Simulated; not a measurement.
CeN (rock salt): measured values beside static-lattice DFT from the program (plane waves, PAW), each functional on its own relaxed cell.

Basis and source of the measured values:
- B₀: room temperature; sources disagree; as given in Morten B. Nielsen, Davide Ceresoli, Jens-Erik Jørgensen et al., Journal of Applied Physics (2017), arXiv:1701.04237
- ΔH_f: room temperature; 298 K; as given in Amanda Wang, Ryan Kingsbury, Matthew McDermott et al., Scientific Reports (2021), doi:10.1038/s41598-021-94550-5

| quantity | measured | PBEsol |
|---|---|---|
| B₀ (GPa) | ___ | 168 |
| ΔH_f (eV/atom) | ___ | -1.55 |

Task: Some entries are withheld; supply them.

Result: 
- B₀ (GPa), measured: 135
- ΔH_f (eV/atom), measured: -1.69

Where the basis is not the static lattice, differences also hold thermal and zero-point effects, which the calculations leave out.

The 4f shell is in the valence, and the state reached may lie above the lowest one. Standing as an ambient phase not checked: CeN, rock salt. Began spin-polarised and lost the moments: CeN, rock salt. The cell was relaxed under the symmetry of its start. No Hubbard U is applied. Scalar-relativistic: spin–orbit coupling is off unless named, which matters more the heavier the elements.

Potentials: the later of the program's two PAW sets.

The program is a plane-wave DFT code.

Formation energies count from the lowest solids of the elements computed at the same level, not from gases.
